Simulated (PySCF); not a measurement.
# cis-1,2-difluoroethene (C2H2F2): geometry, NMR shifts, spin-spin couplings, electronic excitations and core binding energies

Aim: predict the NMR shifts, spin-spin couplings, electronic excitations and core binding energies of cis-1,2-difluoroethene (C2H2F2) (`F/C=C\F`).

The runs use PySCF 2.14.0, with density-fitted response routines of our own; the level of theory stands in each step. All values are computed, except where a source is named. Atoms count from 0, in the outputs and in this text.

**Experimental background.**

From Muller, Mokrushina, Arlt, J. Chem. Eng. Data 57 (2012) 1231, supporting information: dipole moment (phase not stated) 2.42 D.

The results are compared with them further down.

## 1. Starting geometry

6 atoms, charge 0, multiplicity 1; geometry from: MMFF94s. The atoms were then displaced at random by about 0.03 Å, so the start is not that level's minimum.

Bonds of the start (Å): F0–C1 1.34, C1–C2 1.37, C2–F3 1.28, C1–H4 1.09, C2–H5 1.03.

## 2. Geometry optimisation at PBE0-D3(BJ)/def2-SVP

The job: settings as JSON, then the geometry in Å.

```
{"job": {"xc": "PBE0", "basis": "def2-SVP", "d3": "d3bj", "grid": 1, "shake": 0.03, "kind": "geom"}, "charge": 0, "multiplicity": 1}
F      1.467090     0.930560    -0.024810
C      0.643180    -0.125380    -0.012810
C     -0.726350    -0.078360    -0.016040
F     -1.242750     1.097740    -0.014220
H      1.268500    -1.017320    -0.028960
H     -1.346550    -0.903250     0.027560
```

Started as:

```sh
$ OMP_NUM_THREADS=1 python probes_run.py task.json out
```

One launch serves the whole session: the jobs run in the order shown.

What it wrote:

```text
step   0  E = -276.54673167  max force = 0.107441
step   1  E = -276.55207321  max force = 0.026826
step   2  E = -276.55422255  max force = 0.019681
step   3  E = -276.55752194  max force = 0.003862
step   4  E = -276.55780660  max force = 0.002846
step   5  E = -276.55771891  max force = 0.005223
step   6  E = -276.55781391  max force = 0.001549
step   7  E = -276.55783549  max force = 0.000517
step   8  E = -276.55783703  max force = 0.000174
optimisation converged
```

It took 9.2 s on 1 thread of Arm Neoverse V1, shared host; peak memory 0.28 GiB.

Along the way: (the energy doesn't fall at every step)

```csv
step,energy from step 0 (eV),largest force component (eV/Å)
0,0.0000,5.5248
1,-0.1454,1.3794
2,-0.2038,1.0120
3,-0.2936,0.1986
4,-0.3014,0.1463
5,-0.2990,0.2686
6,-0.3016,0.0797
7,-0.3022,0.0266
8,-0.3022,0.0089
```

Distances of close pairs at the start and the end, largest changes first:

```csv
bond,before (Å),after (Å),change (Å)
C2–H5,1.033,1.093,+0.060
C1–C2,1.370,1.330,-0.041
C2–F3,1.284,1.325,+0.041
F0–C1,1.339,1.325,-0.014
C1–H4,1.089,1.093,+0.003
```

The final coordinates are the input of the step that follows.

```csv
at the end point,value
point group (found at 0.08 Å tolerance),C2v
"rotational constants (GHz, main isotopes)","21.839, 5.802, 4.584"
dipole moment (D),2.21
```

## 3. Nuclear shieldings: PBE0/pcSseg-1

The job: settings as JSON, then the geometry in Å.

```
{"job": {"kind": "nmr", "xc": "PBE0", "basis": "pcSseg-1"}, "charge": 0, "multiplicity": 1}
F      1.082682     0.728373    -1.163765
C      0.480139    -0.207886    -0.445378
C     -0.468189     0.058481     0.447691
F     -0.899632     1.284868     0.703746
H      0.819122    -1.228283    -0.639225
H     -0.951000    -0.731563     1.027653
```

Method: GIAO PBE0/pcSseg-1 NMR shielding, non-relativistic, gas phase.

What it wrote:

```text
coarse grid: 5584 points
cycle   1  E = -276.6672948404  dE =  5.132e-01  |g| = 5.122e-01  |ddm| = 2.078e+00
cycle   2  E = -276.6281329175  dE =  3.916e-02  |g| = 7.369e-01  |ddm| = 7.497e-01
cycle   3  E = -276.7075552248  dE = -7.942e-02  |g| = 5.511e-02  |ddm| = 4.878e-01
cycle   4  E = -276.7080778484  dE = -5.226e-04  |g| = 8.451e-03  |ddm| = 3.372e-02
cycle   5  E = -276.7080935017  dE = -1.565e-05  |g| = 3.242e-03  |ddm| = 8.919e-03
cycle   6  E = -276.7080957737  dE = -2.272e-06  |g| = 1.958e-04  |ddm| = 2.380e-03
final grid: 56368 points
cycle   7  E = -276.7442842194  dE = -1.936e-05  |g| = 4.969e-03  |ddm| = 1.137e-02
cycle   8  E = -276.7442807575  dE =  3.462e-06  |g| = 7.011e-03  |ddm| = 6.900e-03
cycle   9  E = -276.7442893493  dE = -8.592e-06  |g| = 7.309e-04  |ddm| = 3.975e-03
cycle  10  E = -276.7442894432  dE = -9.389e-08  |g| = 7.926e-05  |ddm| = 5.813e-04
cycle  11  E = -276.7442894441  dE = -9.226e-10  |g| = 1.007e-05  |ddm| = 4.832e-05
converged SCF energy = -276.7442894441

GIAO shielding tensors (ppm)
atom      isotropic    diamagn.    paramagn.     s11        s22        s33       span
  0 F      336.238     470.341    -134.103    250.157    287.511    471.046    220.889
  1 C       40.646     250.197    -209.551    -43.088     76.873     88.153    131.241
  2 C       40.647     250.190    -209.543    -43.068     76.847     88.162    131.229
  3 F      336.279     470.386    -134.107    250.214    287.552    471.071    220.857
  4 H       25.065      28.980      -3.915     23.281     24.643     27.272      3.990
  5 H       25.069      29.003      -3.934     23.284     24.650     27.273      3.989
```

Wall time 2.8 s (1 thread of Arm Neoverse V1, shared host); peak memory 0.36 GiB.

The references, computed at this level on geometries of the same kind, shield at (ppm): ¹H TMS 31.27, ¹³C TMS 184.4, ¹⁹F CFCl3 177.2. Their shielding less the atom's gives the shift. The references are single molecules in the gas phase, so shifts against H2O, NH3, PH3, H3PO4 or CFCl3 are not on the usual liquid scales and can be off by tens of ppm. Atoms listed in one row are averaged.

```csv
atoms,environment,σ (ppm),δ (ppm),δ scaled to CDCl3
"C1, C2",alkene CH,40.6,143.8,139.1
"H4, H5",hydrogen on an alkene CH,25.07,6.20,6.09
"F0, F3",vinylic fluorine,336.3,-159.0,–
```

The scaled column applies a straight-line fit of computed shieldings to shifts measured in CDCl3, and one for carbons that bear F (root-mean-square error 0.21 ppm for H, 2.0 ppm for C).

The run also stored atomic charges by several schemes (e):

```csv
atoms,Mulliken,IAO,Hirshfeld,ESP fit
"F0, F3",-0.26,-0.25,-0.08,-0.09
"C1, C2",0.14,0.09,0.01,-0.07
```

Mayer bond orders: F0–C1 0.98, C1–C2 1.82, C2–F3 0.98.

## 4. J couplings: B3LYP/pcJ-1

Settings changed since step 3:

```diff
@@ -1,2 +1,2 @@
-{"job": {"kind": "nmr", "xc": "PBE0", "basis": "pcSseg-1"}, "charge": 0, "multiplicity": 1}
+{"job": {"kind": "j", "xc": "B3LYP", "basis": "pcJ-1"}, "charge": 0, "multiplicity": 1}
 F      1.082682     0.728373    -1.163765
```

Level: B3LYP/pcJ-1 indirect spin-spin coupling, non-relativistic, gas phase.

What it wrote:

```text
coarse grid: 5584 points
cycle   1  E = -276.9765892863  dE =  4.813e-01  |g| = 5.545e-01  |ddm| = 2.010e+00
cycle   2  E = -276.9180416331  dE =  5.855e-02  |g| = 8.559e-01  |ddm| = 8.404e-01
cycle   3  E = -277.0203694166  dE = -1.023e-01  |g| = 6.850e-02  |ddm| = 5.483e-01
cycle   4  E = -277.0211546706  dE = -7.853e-04  |g| = 1.511e-02  |ddm| = 4.462e-02
cycle   5  E = -277.0212048747  dE = -5.020e-05  |g| = 4.309e-03  |ddm| = 1.333e-02
cycle   6  E = -277.0212086116  dE = -3.737e-06  |g| = 2.279e-04  |ddm| = 2.995e-03
final grid: 56368 points
cycle   7  E = -277.0567826047  dE = -1.050e-04  |g| = 5.150e-03  |ddm| = 9.831e-03
cycle   8  E = -277.0567770314  dE =  5.573e-06  |g| = 7.919e-03  |ddm| = 6.459e-03
cycle   9  E = -277.0567867893  dE = -9.758e-06  |g| = 5.205e-04  |ddm| = 4.229e-03
cycle  10  E = -277.0567868232  dE = -3.385e-08  |g| = 2.549e-04  |ddm| = 5.673e-04
cycle  11  E = -277.0567868367  dE = -1.353e-08  |g| = 1.363e-05  |ddm| = 1.842e-04
cycle  12  E = -277.0567868367  dE = -2.615e-12  |g| = 1.206e-05  |ddm| = 1.802e-05
converged SCF energy = -277.0567868367

Indirect spin-spin couplings (Hz)
  i      j    bonds     total        FC       PSO       DSO        SD
  0 F    1 C    1   -338.049  -328.321    -8.536     0.678    -1.870
  0 F    2 C    2      6.631    18.994   -27.211    -0.263    15.110
  0 F    3 F    3      1.617     1.586   -43.318    -0.435    43.785
  0 F    4 H    2     76.438    72.418     8.118    -1.991    -2.107
  0 F    5 H    3     17.540    23.298    -3.942    -2.474     0.659
  1 C    2 C    1    108.424   111.789    -8.632     0.279     4.988
  1 C    3 F    2      6.596    18.960   -27.212    -0.263    15.110
  1 C    4 H    1    208.977   207.833    -0.329     1.020     0.454
  1 C    5 H    2     27.136    28.274    -0.700    -0.351    -0.087
  2 C    3 F    1   -338.172  -328.424    -8.546     0.678    -1.881
  2 C    4 H    2     27.183    28.321    -0.699    -0.351    -0.088
  2 C    5 H    1    208.873   207.728    -0.328     1.020     0.453
  3 F    4 H    3     17.487    23.242    -3.939    -2.474     0.658
  3 F    5 H    2     76.479    72.454     8.123    -1.992    -2.106
  4 H    5 H    3      2.768     3.057     0.363    -0.551    -0.101
```

Wall time 6.5 s (1 thread of Arm Neoverse V1, shared host); peak memory 0.44 GiB.

Couplings of 1 Hz or more, nine at most for each number of bonds, with means over like pairs (isotopes 13C, 19F, 1H):

```csv
pair,bonds,J (Hz),Fermi contact (Hz),dihedral (°)
F0–C1,1,-338.1,-328.4,–
C1–H4,1,208.9,207.8,–
C1–C2,1,108.4,111.8,–
F0–H4,2,76.5,72.4,–
C1–H5,2,27.2,28.3,–
F0–C2,2,6.6,19.0,–
F0–H5,3,17.5,23.3,180
H4–H5,3,2.8,3.1,0
F0–F3,3,1.6,1.6,0
```

Shifts (PBE0/pcSseg-1, scaled to CDCl3) and these couplings together give the proton spectrum at 400 MHz below. H–H couplings in it are scaled by factors fitted to measured ones, so they differ from the table.

¹H NMR δ 6.09 (m, 2H).

## 5. Excited states and response: CAM-B3LYP/def2-SVPD

Settings changed since step 4:

```diff
@@ -1,2 +1,2 @@
-{"job": {"kind": "j", "xc": "B3LYP", "basis": "pcJ-1"}, "charge": 0, "multiplicity": 1}
+{"job": {"kind": "uv", "xc": "CAM-B3LYP", "basis": "def2-SVPD", "ip": true}, "charge": 0, "multiplicity": 1}
 F      1.082682     0.728373    -1.163765
```

Level: TDDFT CAM-B3LYP/def2-SVPD, vertical, gas phase, core orbitals frozen in the response.

What it wrote:

```text
coarse grid: 5584 points
cycle   1  E = -276.6845726841  dE =  5.221e-01  |g| = 5.268e-01  |ddm| = 2.834e+00
cycle   2  E = -276.6663201884  dE =  1.825e-02  |g| = 6.600e-01  |ddm| = 8.886e-01
cycle   3  E = -276.7345465528  dE = -6.823e-02  |g| = 5.156e-02  |ddm| = 4.594e-01
cycle   4  E = -276.7349587295  dE = -4.122e-04  |g| = 7.845e-03  |ddm| = 4.383e-02
cycle   5  E = -276.7349738302  dE = -1.510e-05  |g| = 2.850e-03  |ddm| = 1.886e-02
cycle   6  E = -276.7349759526  dE = -2.122e-06  |g| = 2.948e-04  |ddm| = 4.027e-03
final grid: 56368 points
cycle   7  E = -276.7740077339  dE = -1.516e-05  |g| = 3.237e-03  |ddm| = 3.345e-02
cycle   8  E = -276.7740067587  dE =  9.751e-07  |g| = 4.162e-03  |ddm| = 5.340e-03
cycle   9  E = -276.7740094888  dE = -2.730e-06  |g| = 1.492e-04  |ddm| = 2.578e-03
cycle  10  E = -276.7740094930  dE = -4.180e-09  |g| = 6.862e-05  |ddm| = 2.372e-04
cycle  11  E = -276.7740094941  dE = -1.166e-09  |g| = 6.060e-06  |ddm| = 8.416e-05
cycle  12  E = -276.7740094941  dE = -1.569e-11  |g| = 1.196e-06  |ddm| = 1.173e-05
converged SCF energy = -276.7740094941

Static polarisability (au): isotropic 27.739, principal 20.572 26.611 36.033

Singlet excitations
state   eV       nm        f      main configurations
  1   6.6326    186.9   0.02316   H->L 0.90
  2   7.7815    159.3   0.35644   H->L+1 0.96
  3   7.8454    158.0   0.00381   H->L+3 0.90
  4   8.3155    149.1   0.00000   H->L+2 0.98
  5   9.1574    135.4   0.00000   H-1->L+1 0.97
  6   9.3117    133.1   0.02510   H->L+5 0.82
  7   9.5721    129.5   0.00000   H->L+4 0.93
  8   9.8758    125.5   0.01134   H->L+6 0.85, H-1->L 0.12
  9  10.0362    123.5   0.01610   H-1->L 0.71, H->L+6 0.13, H-1->L+3 0.10
 10  10.3701    119.6   0.00009   H-2->L+1 0.79, H->L+7 0.14

Triplet excitations (Tamm-Dancoff, eV): 4.4169 6.2719 7.5892 8.2192
Vertical ionisation energy (delta-SCF) = 10.4422 eV
```

Run time: 8.2 s. Hardware: 1 thread of Arm Neoverse V1, shared host; peak memory 0.45 GiB.

Frontier orbitals and where they lie:

```csv
orbital,eV,atoms
HOMO−3,-14.82,"F0 44 %, F3 44 %, C1 6 %"
HOMO−2,-13.37,"F0 34 %, F3 34 %, C1 10 %"
HOMO−1,-12.46,"F0 28 %, F3 28 %, C2 16 %"
HOMO,-9.10,"C2 33 %, C1 33 %, F0 15 %"
LUMO,1.17,"C2 32 %, C1 32 %, H4 9 %"
LUMO+1,1.38,"C1 34 %, C2 34 %, F3 9 %"
LUMO+2,2.24,"H4 18 %, H5 18 %, F3 17 %"
```

With each of the 10 states as a Gaussian band of 0.4 eV half-width at 1/e, the curve within the window shown has maxima at 187 nm (ε 940), 159 nm (ε 15,000), 132 nm (ε 1,100), 125 nm (ε 1,200) L/(mol cm). Beyond the last state computed it falls off for lack of states. The curve at chosen wavelengths:

nm, ε (L/mol/cm) and a bar:
```
      116         64 
      120        544 #
      123       1049 ##
      127       1112 ##
      130       1106 ##
      134       1032 ##
      137        642 #
      141        204 
      144        270 
      148       1737 ###
      152       6371 #############
      155      11169 #######################
      159      14580 ##############################
      162      12945 ###########################
      166       7640 ################
      169       4061 ########
      173       1451 ###
      177        719 #
      180        730 #
      184        897 ##
      187        941 ##
      191        818 ##
      194        638 #
      198        386 #
      201        235 
      205        106
```

Ground-state properties from the same run:

```csv
property,computed,measured
dipole moment (D),2.34,2.42
polarisability (Å³),4.11,–
HOMO–LUMO gap (eV),10.27,–
−ε(HOMO) (eV),9.10,–
```

Measured: unstated (gas or solution; conformer average); Muller, Mokrushina, Arlt, J. Chem. Eng. Data 57 (2012) 1231, supporting information.

## 6. NMR shieldings: PBE0/pcSseg-2

Settings changed since step 5:

```diff
@@ -1,2 +1,2 @@
-{"job": {"kind": "uv", "xc": "CAM-B3LYP", "basis": "def2-SVPD", "ip": true}, "charge": 0, "multiplicity": 1}
+{"job": {"kind": "nmr", "xc": "PBE0", "basis": "pcSseg-2", "pop": false}, "charge": 0, "multiplicity": 1}
 F      1.082682     0.728373    -1.163765
```

With the program's defaults for keys left out, this is: GIAO PBE0/pcSseg-2 NMR shielding, non-relativistic, gas phase.

What it wrote:

```text
coarse grid: 5584 points
cycle   1  E = -276.8454309634  dE =  5.142e-01  |g| = 5.359e-01  |ddm| = 1.661e+00
cycle   2  E = -276.7984230576  dE =  4.701e-02  |g| = 7.841e-01  |ddm| = 6.657e-01
cycle   3  E = -276.8873434670  dE = -8.892e-02  |g| = 6.699e-02  |ddm| = 4.272e-01
cycle   4  E = -276.8880605619  dE = -7.171e-04  |g| = 9.511e-03  |ddm| = 2.925e-02
cycle   5  E = -276.8880789531  dE = -1.839e-05  |g| = 4.018e-03  |ddm| = 9.272e-03
cycle   6  E = -276.8880823534  dE = -3.400e-06  |g| = 2.641e-04  |ddm| = 3.026e-03
final grid: 56368 points
cycle   7  E = -276.8868881170  dE = -5.708e-05  |g| = 4.525e-03  |ddm| = 2.211e-02
cycle   8  E = -276.8868860369  dE =  2.080e-06  |g| = 5.966e-03  |ddm| = 5.294e-03
cycle   9  E = -276.8868924768  dE = -6.440e-06  |g| = 8.620e-04  |ddm| = 2.840e-03
cycle  10  E = -276.8868925909  dE = -1.140e-07  |g| = 1.859e-04  |ddm| = 6.659e-04
cycle  11  E = -276.8868925961  dE = -5.210e-09  |g| = 1.735e-05  |ddm| = 1.118e-04
cycle  12  E = -276.8868925961  dE = -3.388e-11  |g| = 4.109e-06  |ddm| = 9.727e-06
converged SCF energy = -276.8868925961

GIAO shielding tensors (ppm)
atom      isotropic    diamagn.    paramagn.     s11        s22        s33       span
  0 F      337.884     466.287    -128.404    248.141    295.507    470.003    221.862
  1 C       36.822     249.921    -213.099    -48.895     73.075     86.286    135.181
  2 C       36.823     249.919    -213.096    -48.873     73.047     86.296    135.170
  3 F      337.930     466.323    -128.393    248.206    295.550    470.033    221.827
  4 H       24.941      29.575      -4.634     23.034     24.100     27.689      4.655
  5 H       24.944      29.600      -4.656     23.036     24.107     27.691      4.655
```

Wall time 6.6 s (1 thread of Arm Neoverse V1, shared host); peak memory 0.66 GiB.

This run: δ C1 147.3, F0 -162.1, H4 6.30 ppm (means over like atoms).

## 7. X-ray photoelectron lines: SCAN, X2C

Settings changed since step 6:

```diff
@@ -1,2 +1,2 @@
-{"job": {"kind": "nmr", "xc": "PBE0", "basis": "pcSseg-2", "pop": false}, "charge": 0, "multiplicity": 1}
+{"job": {"kind": "xps"}, "charge": 0, "multiplicity": 1}
 F      1.082682     0.728373    -1.163765
```

With the program's defaults for keys left out, this is: delta-SCF UKS SCAN, pcX-2 on the ionised atom, pcseg-1 elsewhere, spin-free X2C.

What it wrote:

```text
ground state, core basis on atom 0 (F), 97 functions
  cycle   1  E = -277.13387078  |g| = 5.57e-01
  cycle   2  E = -277.03960832  |g| = 9.81e-01
  cycle   3  E = -277.17626836  |g| = 9.73e-02
  cycle   4  E = -277.17798525  |g| = 3.67e-02
  cycle   5  E = -277.17821182  |g| = 2.06e-02
  cycle   6  E = -277.17831364  |g| = 4.72e-03
  cycle   7  E = -277.17831956  |g| = 4.28e-04
  E(ground) = -277.17554251 Eh
hole in F 1s of atom 0
  cycle   1  E = -250.79704573  |g| = 2.58e+00
  cycle   2  E = -250.54683541  |g| = 2.22e+00
  cycle   3  E = -251.48000827  |g| = 6.27e-01
  cycle   4  E = -251.53690008  |g| = 5.24e-01
  cycle   5  E = -251.67790578  |g| = 7.41e-02
  cycle   6  E = -251.67858032  |g| = 6.18e-02
  cycle   7  E = -251.67993366  |g| = 9.89e-03
  cycle   8  E = -251.67997297  |g| = 2.61e-03
  cycle   9  E = -251.67997586  |g| = 5.36e-04
  cycle  10  E = -251.67997506  |g| = 2.02e-04
  E(ion) = -251.68294510 Eh   <S^2> = 0.7568   hole on atom = 1.000   binding energy = 693.689 eV
ground state, core basis on atom 1 (C), 97 functions
  cycle   1  E = -277.13710033  |g| = 9.79e-02
  cycle   2  E = -277.13436737  |g| = 1.48e-01
  cycle   3  E = -277.13798651  |g| = 2.42e-02
  cycle   4  E = -277.13802985  |g| = 1.89e-02
  cycle   5  E = -277.13812279  |g| = 1.46e-03
  cycle   6  E = -277.13812275  |g| = 6.08e-04
  cycle   7  E = -277.13812302  |g| = 6.62e-05
  E(ground) = -277.13368632 Eh
hole in C 1s of atom 1
  cycle   1  E = -265.80135654  |g| = 1.50e+00
  cycle   2  E = -264.82983241  |g| = 2.08e+00
  cycle   3  E = -266.22974375  |g| = 5.96e-01
  cycle   4  E = -266.31319841  |g| = 3.51e-01
  cycle   5  E = -266.34849548  |g| = 1.13e-01
  cycle   6  E = -266.35345992  |g| = 2.46e-02
  cycle   7  E = -266.35378274  |g| = 6.73e-03
  cycle   8  E = -266.35382332  |g| = 7.35e-03
  cycle   9  E = -266.35386073  |g| = 2.79e-03
  cycle  10  E = -266.35388260  |g| = 1.20e-03
  cycle  11  E = -266.35388530  |g| = 2.99e-04
  E(ion) = -266.35051964 Eh   <S^2> = 0.7976   hole on atom = 1.000   binding energy = 293.425 eV
```

Wall time 4.2 s (1 thread of Arm Neoverse V1, shared host); peak memory 0.36 GiB.

Binding energies by hole, beside the orbital energy of the ground state; the difference holds orbital relaxation and, for a density functional, its self-interaction error:

```csv
hole,stands for,environment,ΔSCF (eV),−ε (eV),⟨S²⟩
F1s on F0,"F0, F3",vinylic fluorine,693.69,667.5,0.757
C1s on C1,"C1, C2",alkene CH,293.42,276.1,0.798
```

Each hole run stands for the others of its class of like atoms.

## 8. Run by run: NMR shifts

Shifts (ppm), means over like atoms, with basis size and wall time:

```csv
run,C1,H4,F0,functions,time
PBE0/pcSseg-1,143.8,6.20,-159.0,78,2.8 s
PBE0/pcSseg-2,147.3,6.30,-162.1,172,6.6 s
```

## 9. Outcome

| quantity | value |
| --- | --- |
| point group | C2v |
| rotational constants (main isotopes) | 21.84, 5.80, 4.58 GHz |
| ¹³C shifts against TMS (PBE0/pcSseg-1, means over atoms taken as alike) | 143.8 ppm |
| ¹H shifts against TMS (PBE0/pcSseg-1, means over atoms taken as alike) | 6.20 ppm |
| ¹⁹F shifts against CFCl3 (PBE0/pcSseg-1, means over atoms taken as alike) | -159.0 ppm |
| largest coupling of the table (B3LYP/pcJ-1) | ¹J(F,C) F0–C1, -338.1 Hz |
| lowest singlet (CAM-B3LYP/def2-SVPD) | 6.63 eV (187 nm), f = 0.023 |
| brightest single state of those computed | state 2, 7.78 eV, f = 0.356 |
| lowest triplet | 4.42 eV |
| vertical ionisation energy (ΔSCF) | 10.44 eV |
| F1s binding energies, SCAN/pcX-2 | F0 693.69 eV |
| C1s binding energies, SCAN/pcX-2 | C1 293.42 eV |
| range of the shift of C1 | 143.8 to 147.3 ppm |

In words: The start was shaken at random, so part of the energy gained undoes that. Over 8 steps the energy fell by 0.302 eV; of the close pairs, C2–H5 changed most, 1.033 to 1.093 Å. No frequency check was run at this level, so the end point may be a saddle. At PBE0/pcSseg-1: The largest span, 221 ppm, is at F0, F3, where the paramagnetic term is -134 ppm. In the run at B3LYP/pcJ-1, the largest coupling of the table is F0–C1 (mean over like pairs), -338.1 Hz, of which the Fermi-contact term gives -328.4 Hz. Density functionals describe couplings to fluorine poorly, F–F couplings above all, so those rows are rough. At CAM-B3LYP/def2-SVPD, the highest states lie near or above the ionisation energy, where they hang on the basis. The orbital energy would give 9.10 eV for ionisation, ΔSCF gives 10.44 eV. The dipole moment, 2.34 D, compares with 2.42 D measured. Across the 2 runs the shift of C1 (with its like atoms) moves most, between 143.8 (PBE0/pcSseg-1) and 147.3 ppm (PBE0/pcSseg-2).
